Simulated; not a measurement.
# CH₅ (doublet): correlated methods under varied settings at distance H1–H2 along a hydrogen transfer = 0.811 Å

Aim: run CH₅ (doublet) at one geometry under a spread of methods and options, and see what each costs and gives.

Program: an electronic-structure code, Gaussian basis. Level of theory: the settings change from run to run. These are calculated values, not measurements.

8 further runs of the same task are left out: 1 for a mislabelled method, 5 that didn't finish, 2 set aside as unsound or not needed.

## (1) What is computed

The geometry derives from fragments relaxed apart (PBE0/def2-TZVP) and kept rigid, so it is no stationary point. A hydrogen atom is moved between rigid fragments.

6 atoms, charge 0, spin multiplicity 2.

Atoms are counted from 1 here; the program's logs count them from 0.

Bond lengths: H1–H2 0.811 Å, H2–C3 1.256 Å, C3–H4 1.080 Å, C3–H5 1.080 Å, C3–H6 1.080 Å. Angles: H1–H2–C3 180.0°, H2–C3–H4 90.0°, H2–C3–H5 90.0°, H2–C3–H6 90.0°, H4–C3–H5 120.0°, H4–C3–H6 120.0°, H5–C3–H6 120.0°.

## (2) CASSCF(3,5)/6-31G

The input, in.yaml:

```yaml
crystal:
  periodic: [false, false, false]
  atoms:
    - {symbol: H, position_ang: [-1.870560, 0.000000, 0.000000]}
    - {symbol: H, position_ang: [-1.059560, 0.000000, 0.000000]}
    - {symbol: C, position_ang: [0.196440, 0.000000, 0.000000]}
    - {symbol: H, position_ang: [0.196440, -1.080023, 0.000000]}
    - {symbol: H, position_ang: [0.196440, 0.540011, 0.935327]}
    - {symbol: H, position_ang: [0.196440, 0.540012, -0.935327]}
basis:
  gaussian: {orbitals: 6-31G}
magnetization: {spin_polarized: false, initial_magnetization: 1}
correlation: {active_space: {window: {electrons: 3, orbitals: 5}}}
```

Launch:

```sh
$ dft run in.yaml --threads 1 --pin off --events-out ev --progress --plain --max-ram 2393MiB
```

Standard output:

```text
Functional definition: HF
  name "HF"
  cite "Fock, Z. Phys. 61, 126 (1930) doi:10.1007/BF01340294"
  parent pbe
  exchange = exact_x
  correlation = 0
287 factors; integrals over basis functions are off by at most 7.2e-4 eV
mean field evaluation 1: about -1104.2683 eV, gradient 1.4e1 eV
mean field evaluation 2: about -1104.2654 eV, gradient 1.4e1 eV
mean field evaluation 4: about -1104.8611 eV, gradient 1.7e0 eV
mean field evaluation 8: about -1104.8739 eV, gradient 6.6e-3 eV
mean field -1104.87391284 eV, -40.6033673863 hartree, gradient 8.0e-6 eV, S^2 0.750000; 0 other end points of the search recorded, 0 dependent functions left out
reference -1104.87391284 eV, -40.6033673863 hartree; 6, 5 occupied and 13, 14 virtual orbitals, 287 factors
state -1105.77002086 eV, -40.6362987486 hartree
Total energy: -1105.77002086 eV, -40.6362987486 hartree
```

Run time: 0.33 s. Hardware: 1 thread of Arm Neoverse V1, shared host.

From the report: 50 determinants; active occupations 1.97, 1.00, 0.02, 0.00, 0.00.

## (3) CCSD(T) on UHF/6-31G

in.yaml, as its differences from that of step 2:

```diff
@@ -11,3 +11,4 @@
   gaussian: {orbitals: 6-31G}
-magnetization: {spin_polarized: false, initial_magnetization: 1}
-correlation: {active_space: {window: {electrons: 3, orbitals: 5}}}
+magnetization: {spin_polarized: true, initial_magnetization: 1}
+correlation: {method: ccsd_t, electrons: all}
+output: {forces: true}
```

Launched as before.

Standard output (excerpt; [...] marks lines left out):

```text
Functional definition: HF
  name "HF"
  cite "Fock, Z. Phys. 61, 126 (1930) doi:10.1007/BF01340294"
  parent pbe
[...]
287 factors; integrals over basis functions are off by at most 7.2e-4 eV
[...]
mean field -1105.13290758 eV, -40.6128852674 hartree, gradient 4.7e-6 eV, S^2 0.783370; 1 other end points of the search recorded, 0 dependent functions left out
reference -1105.13290758 eV, -40.6128852674 hartree; 6, 5 occupied and 13, 14 virtual orbitals, 287 factors
second order -2.76369501 eV of doubles, -0.00000000 eV of singles
cycle   1  -3.18334091 eV  change   -4.2e-1 eV  update   4.9e-2
[...]
cycle  10  -3.41847788 eV  change    2.2e-7 eV  update   2.3e-6
perturbative correction -0.04954869 eV, -0.0018208809 hartree
[...]
Total energy: -1108.60093415 eV, -40.7403328934 hartree
Atom 0 at    -1.870560     0.000000     0.000000 Å, force    -2.381688     0.000000     0.000000 eV/Å
Atom 1 at    -1.059560     0.000000     0.000000 Å, force    -1.078064    -0.000000    -0.000000 eV/Å
Atom 2 at     0.196440     0.000000     0.000000 Å, force     0.454575    -0.000009    -0.000000 eV/Å
Atom 3 at     0.196440    -1.080023     0.000000 Å, force     1.001725    -0.424913    -0.000000 eV/Å
Atom 4 at     0.196440     0.540011     0.935327 Å, force     1.001726     0.212461     0.367997 eV/Å
Atom 5 at     0.196440     0.540012    -0.935327 Å, force     1.001726     0.212461    -0.367997 eV/Å
Dipole moment:     0.047966     0.000000     0.000000 e Å
```

Run time: 0.57 s. Hardware: 1 thread of Arm Neoverse V1, shared host.

From the report: ⟨S²⟩ of the determinant 0.783 (pure doublet: 0.75); correlation -3.4680 eV; T1 0.011; largest double amplitude 0.07.

## (4) NEVPT4(SD)(1,7)/6-31G

in.yaml, as its differences from that of step 3:

```diff
@@ -11,4 +11,3 @@
   gaussian: {orbitals: 6-31G}
-magnetization: {spin_polarized: true, initial_magnetization: 1}
-correlation: {method: ccsd_t, electrons: all}
-output: {forces: true}
+magnetization: {spin_polarized: false, initial_magnetization: 1}
+correlation: {method: fic_nevpt4_sd, electrons: outside_noble_gas, active_space: {window: {electrons: 1, orbitals: 7}, states: [{multiplicity: 2, weights: [0.5, 1, 1]}]}}
```

The command is unchanged.

Standard output (excerpt; [...] marks lines left out):

```text
Functional definition: HF
  name "HF"
  cite "Fock, Z. Phys. 61, 126 (1930) doi:10.1007/BF01340294"
  parent pbe
[...]
444 factors; integrals over basis functions are off by at most 6.3e-8 eV
[...]
mean field -1104.87390306 eV, -40.6033670271 hartree, gradient 8.0e-6 eV, S^2 0.750000; 0 other end points of the search recorded, 0 dependent functions left out
reference -1104.87390306 eV, -40.6033670271 hartree; 6, 5 occupied and 13, 14 virtual orbitals, 444 factors
state -1104.61369114 eV, -40.5938044153 hartree
state -1097.91805497 eV, -40.3477443244 hartree
state -1096.04819404 eV, -40.2790282027 hartree
state -1104.61369114 eV, -40.5938044153 hartree; corrected -1108.45019667 eV, -40.7347933931 hartree
state -1097.91805497 eV, -40.3477443244 hartree; corrected -1101.65875983 eV, -40.4852126925 hartree
state -1096.04819404 eV, -40.2790282027 hartree; corrected -1099.55207830 eV, -40.4077935743 hartree
WARN: 4 active orbitals are nearly empty or full. The corrections depend on them more than the energy does, and are more stable in an active space without them
Total energy: -1102.17437458 eV, -40.5041611853 hartree
```

Wall time 1.2 s (1 thread of Arm Neoverse V1, shared host).

From the report: 7 determinants; active occupations (of the averaged states) 0.40, 0.40, 0.20, 0.00, 0.00, 0.00, 0.00. The report marks this result as in doubt.

## (5) MRCISD+Q(3,7)/6-31G

in.yaml, as its differences from that of step 4:

```diff
@@ -10,4 +10,5 @@
 basis:
-  gaussian: {orbitals: 6-31G}
+  gaussian: {orbitals: 6-31G, fitting: {mean_field: def2-universal-jkfit}}
 magnetization: {spin_polarized: false, initial_magnetization: 1}
-correlation: {method: fic_nevpt4_sd, electrons: outside_noble_gas, active_space: {window: {electrons: 1, orbitals: 7}, states: [{multiplicity: 2, weights: [0.5, 1, 1]}]}}
+hamiltonian: {pseudopotentials: {relativity: none}}
+correlation: {method: fic_mrcisd_q, electrons: outside_noble_gas, active_space: {window: {electrons: 3, orbitals: 7}}}
```

The command is unchanged.

Standard output (excerpt; [...] marks lines left out):

```text
Functional definition: HF
  name "HF"
  cite "Fock, Z. Phys. 61, 126 (1930) doi:10.1007/BF01340294"
  parent pbe
[...]
165 factors; integrals over basis functions are off by at most 4.3e-2 eV
[...]
mean field -1104.87379041 eV, -40.6033628873 hartree, gradient 1.1e-6 eV, S^2 0.750000; 0 other end points of the search recorded, 0 dependent functions left out
reference -1104.87379041 eV, -40.6033628873 hartree; 6, 5 occupied and 13, 14 virtual orbitals, 165 factors
state -1105.79966338 eV, -40.6373880913 hartree
contracted CI cycle   1: correlation 0.00000000 eV, 0.0000000000 hartree, residual 1.32e1 eV
contracted CI cycle   2: correlation -2.52602498 eV, -0.0928297060 hartree, residual 2.43e0 eV
contracted CI cycle   3: correlation -2.63520447 eV, -0.0968419781 hartree, residual 6.38e-1 eV
contracted CI cycle   4: correlation -2.64251240 eV, -0.0971105394 hartree, residual 1.59e-1 eV
contracted CI cycle   5: correlation -2.64291588 eV, -0.0971253673 hartree, residual 3.65e-2 eV
contracted CI cycle   6: correlation -2.64293793 eV, -0.0971261775 hartree, residual 7.74e-3 eV
contracted CI cycle   7: correlation -2.64293898 eV, -0.0971262161 hartree, residual 1.78e-3 eV
contracted CI cycle   8: correlation -2.64293903 eV, -0.0971262179 hartree, residual 4.74e-4 eV
state -1105.79966338 eV, -40.6373880913 hartree; corrected -1108.56366052 eV, -40.7389631126 hartree
Total energy: -1108.56366052 eV, -40.7389631126 hartree
```

Run time: 1.2 s. Hardware: 1 thread of Arm Neoverse V1, shared host.

From the report: 147 determinants; active occupations 1.97, 1.00, 0.02, 0.00, 0.00, 0.00, 0.00.

## (6) MP2 on UHF/6-31G

The input, in.yaml:

```yaml
crystal:
  periodic: [false, false, false]
  atoms:
    - {symbol: H, position_ang: [-1.870560, 0.000000, 0.000000]}
    - {symbol: H, position_ang: [-1.059560, 0.000000, 0.000000]}
    - {symbol: C, position_ang: [0.196440, 0.000000, 0.000000]}
    - {symbol: H, position_ang: [0.196440, -1.080023, 0.000000]}
    - {symbol: H, position_ang: [0.196440, 0.540011, 0.935327]}
    - {symbol: H, position_ang: [0.196440, 0.540012, -0.935327]}
basis:
  gaussian: {orbitals: 6-31G}
magnetization: {spin_polarized: true, initial_magnetization: 1}
correlation: {method: mp2, electrons: valence}
scf: {lower_state_search: off}
output: {forces: true}
```

Launched as before.

Standard output (excerpt; [...] marks lines left out):

```text
Functional definition: HF
  name "HF"
  cite "Fock, Z. Phys. 61, 126 (1930) doi:10.1007/BF01340294"
  parent pbe
[...]
287 factors; integrals over basis functions are off by at most 7.2e-4 eV
[...]
mean field -1105.13290758 eV, -40.6128852674 hartree, gradient 4.7e-6 eV, S^2 0.783370; 0 other end points of the search recorded, 0 dependent functions left out
1 core orbitals not correlated: weight in the atoms' cores, before any rotation towards them, 1.000 or more for the frozen orbitals, at most 0.000 for the correlated occupied ones
reference -1105.13290758 eV, -40.6128852674 hartree; 5, 4 occupied and 13, 14 virtual orbitals, 287 factors
second order -2.73002900 eV of doubles, -0.00000000 eV of singles
[...]
Total energy: -1107.86293658 eV, -40.7132119828 hartree
Atom 0 at    -1.870560     0.000000     0.000000 Å, force    -2.234847     0.000000     0.000000 eV/Å
Atom 1 at    -1.059560     0.000000     0.000000 Å, force    -1.012077    -0.000000    -0.000000 eV/Å
Atom 2 at     0.196440     0.000000     0.000000 Å, force     0.107774    -0.000009    -0.000000 eV/Å
Atom 3 at     0.196440    -1.080023     0.000000 Å, force     1.046383    -0.224312     0.000000 eV/Å
Atom 4 at     0.196440     0.540011     0.935327 Å, force     1.046383     0.112161     0.194271 eV/Å
Atom 5 at     0.196440     0.540012    -0.935327 Å, force     1.046383     0.112161    -0.194271 eV/Å
Dipole moment:     0.044156     0.000000     0.000000 e Å
Checks for a lower state left out: starts, cluster_reference, orbital_swaps, neighbouring_geometries, increment
```

It took 0.24 s on 1 thread of Arm Neoverse V1, shared host.

From the report: ⟨S²⟩ of the determinant 0.783 (pure doublet: 0.75).

## (7) CCSD(T)/6-31G*

in.yaml, as its differences from that of step 6:

```diff
@@ -10,6 +10,5 @@
 basis:
-  gaussian: {orbitals: 6-31G}
-magnetization: {spin_polarized: true, initial_magnetization: 1}
-correlation: {method: mp2, electrons: valence}
-scf: {lower_state_search: off}
-output: {forces: true}
+  gaussian: {orbitals: "6-31G*"}
+magnetization: {spin_polarized: false, initial_magnetization: 1}
+hamiltonian: {xc: {name: B3LYP}}
+correlation: {method: ccsd_t, electrons: valence}
```

The command is unchanged.

Standard output (excerpt; [...] marks lines left out):

```text
Functional definition: B3LYP
  name "B3LYP"
  cite "Stephens, Devlin, Chabalowski & Frisch, J. Phys. Chem. 98, 11623 (1994) doi:10.1021/j100096a001"
  cite "Becke, Phys. Rev. A 38, 3098 (1988) doi:10.1103/PhysRevA.38.3098"
  cite "Lee, Yang & Parr, Phys. Rev. B 37, 785 (1988) doi:10.1103/PhysRevB.37.785"
  cite "Vosko, Wilk & Nusair, Can. J. Phys. 58, 1200 (1980) doi:10.1139/p80-159"
[...]
302 factors; integrals over basis functions are off by at most 7.9e-4 eV
[...]
mean field -1115.02282026 eV, -40.9763328548 hartree, gradient 4.3e-6 eV, S^2 0.750000; 0 other end points of the search recorded, 0 dependent functions left out
[...]
1 core orbitals not correlated: weight in the atoms' cores, before any rotation towards them, 1.000 or more for the frozen orbitals, at most 0.000 for the correlated occupied ones
reference -1105.10736008 eV, -40.6119464144 hartree; 5, 4 occupied and 19, 20 virtual orbitals, 302 factors
second order -4.04942314 eV of doubles, -0.23411532 eV of singles
cycle   1  -4.63314696 eV  change   -3.5e-1 eV  update   5.3e-2
[...]
cycle   9  -4.83498792 eV  change    1.8e-6 eV  update   3.9e-6
perturbative correction -0.09928971 eV, -0.0036488294 hartree
Total energy: -1110.04163771 eV, -40.7932777727 hartree
```

Run time: 0.9 s. Hardware: 1 thread of Arm Neoverse V1, shared host.

From the report: correlation -4.9343 eV; T1 0.019; largest double amplitude 0.07. The orbitals are Kohn-Sham ones, so correlation energy and T1 don't compare with those on Hartree-Fock orbitals.

## (8) CCSD(T)/6-31G*

in.yaml, as its differences from that of step 7:

```diff
@@ -11,4 +11,4 @@
   gaussian: {orbitals: "6-31G*"}
-magnetization: {spin_polarized: false, initial_magnetization: 1}
-hamiltonian: {xc: {name: B3LYP}}
-correlation: {method: ccsd_t, electrons: valence}
+magnetization: {spin_polarized: true, initial_magnetization: 1}
+hamiltonian: {xc: {name: PBE0}, pseudopotentials: {relativity: none}}
+correlation: {method: ccsd_t, electrons: outside_noble_gas, diis_vectors: 2}
```

The command is unchanged.

Standard output (excerpt; [...] marks lines left out):

```text
Functional definition: PBE0
  name "PBE0"
  cite "Adamo & Barone, J. Chem. Phys. 110, 6158 (1999) doi:10.1063/1.478522"
  cite "Perdew, Burke & Ernzerhof, Phys. Rev. Lett. 77, 3865 (1996) doi:10.1103/PhysRevLett.77.3865"
  parent pbe
[...]
302 factors; integrals over basis functions are off by at most 7.9e-4 eV
[...]
mean field -1113.28859314 eV, -40.9126011836 hartree, gradient 4.0e-6 eV, S^2 0.758795; 0 other end points of the search recorded, 0 dependent functions left out
1 core orbitals not correlated: weight in the atoms' cores, before any rotation towards them, 1.000 or more for the frozen orbitals, at most 0.000 for the correlated occupied ones
reference -1105.35335858 eV, -40.6209866923 hartree; 5, 4 occupied and 19, 20 virtual orbitals, 302 factors
second order -3.94511257 eV of doubles, -0.09482629 eV of singles
cycle   1  -4.40123349 eV  change   -3.6e-1 eV  update   5.0e-2
[...]
cycle  10  -4.59904760 eV  change   -3.0e-6 eV  update   7.0e-6
perturbative correction -0.09562883 eV, -0.0035142948 hartree
Total energy: -1110.04803501 eV, -40.7935128691 hartree
```

It took 0.84 s on 1 thread of Arm Neoverse V1, shared host.

From the report: ⟨S²⟩ of the determinant 0.759 (pure doublet: 0.75); correlation -4.6947 eV; T1 0.006; largest double amplitude 0.06. The orbitals are Kohn-Sham ones, so correlation energy and T1 don't compare with those on Hartree-Fock orbitals.

## (9) CCSDT(Q) on UHF/6-31G

in.yaml, as its differences from that of step 8:

```diff
@@ -10,5 +10,6 @@
 basis:
-  gaussian: {orbitals: "6-31G*"}
+  gaussian: {orbitals: 6-31G}
 magnetization: {spin_polarized: true, initial_magnetization: 1}
-hamiltonian: {xc: {name: PBE0}, pseudopotentials: {relativity: none}}
-correlation: {method: ccsd_t, electrons: outside_noble_gas, diis_vectors: 2}
+correlation: {method: ccsdt_q, electrons: outside_noble_gas, diis_vectors: 4}
+accuracy: high
+scf: {omitted_lower_state_checks: [cluster_reference]}
```

Launched as before.

Standard output (excerpt; [...] marks lines left out):

```text
Functional definition: HF
  name "HF"
  cite "Fock, Z. Phys. 61, 126 (1930) doi:10.1007/BF01340294"
  parent pbe
[...]
466 factors; integrals over basis functions are off by at most 3.0e-9 eV
[...]
mean field -1105.13289621 eV, -40.6128848497 hartree, gradient 1.4e-8 eV, S^2 0.783370; 0 other end points of the search recorded, 0 dependent functions left out
1 core orbitals not correlated: weight in the atoms' cores, before any rotation towards them, 1.000 or more for the frozen orbitals, at most 0.000 for the correlated occupied ones
reference -1105.13289621 eV, -40.6128848497 hartree; 5, 4 occupied and 13, 14 virtual orbitals, 466 factors
second order -2.73008128 eV of doubles, -0.00000000 eV of singles
cycle   1  -3.15141547 eV  change   -4.2e-1 eV  update   5.2e-2
[...]
cycle  22  -3.44572414 eV  change   8.4e-12 eV  update  2.4e-10
perturbative correction -0.00285491 eV, -0.0001049160 hartree
Total energy: -1108.58147525 eV, -40.7396177921 hartree
Checks for a lower state left out: cluster_reference
```

It took 3 s on 1 thread of Arm Neoverse V1, shared host.

From the report: ⟨S²⟩ of the determinant 0.783 (pure doublet: 0.75); correlation -3.4486 eV; T1 0.012; largest double amplitude 0.07.

## (10) All runs side by side


| level | correlated | functions | energy (eV) | from FCI (meV) | time |
| --- | --- | --- | --- | --- | --- |
| CASSCF(3,5)/6-31G |  | 19 | -1105.7700 | 2811.5 | 0.33 s |
| CCSD(T) on UHF/6-31G | all | 19 | -1108.6009 |  | 0.57 s |
| NEVPT4(SD)(1,7)/6-31G (mean of several states) † | outside noble gas | 19 | -1102.1744 |  | 1.2 s |
| MRCISD+Q(3,7)/6-31G | outside noble gas | 19 | -1108.5637 |  | 1.2 s |
| MP2 on UHF/6-31G | valence | 19 | -1107.8629 | 718.6 | 0.24 s |
| CCSD(T)/6-31G* (on B3LYP orbitals) | valence | 25 | -1110.0416 |  | 0.9 s |
| CCSD(T)/6-31G* (on PBE0 orbitals) | outside noble gas | 25 | -1110.0480 |  | 0.84 s |
| CCSDT(Q) on UHF/6-31G | outside noble gas | 19 | -1108.5815 | 0.0 | 3 s |

## (11) Summary of results

```
quantity                       value
    runs                           8
quickest    MP2 on UHF/6-31G, 0.24 s
 slowest  CCSDT(Q) on UHF/6-31G, 3 s
```

What this shows: Total energies in different bases, with other cores or another treatment of relativity can't be set against each other. CCSDT(Q) on UHF/6-31G took 13 times as long as MP2 on UHF/6-31G; the jobs differ in more than the method. Among the correlated runs with a miss given, it spans +0 to +719 meV. Hartree-Fock, CASSCF and CASCI lack dynamic correlation by design.
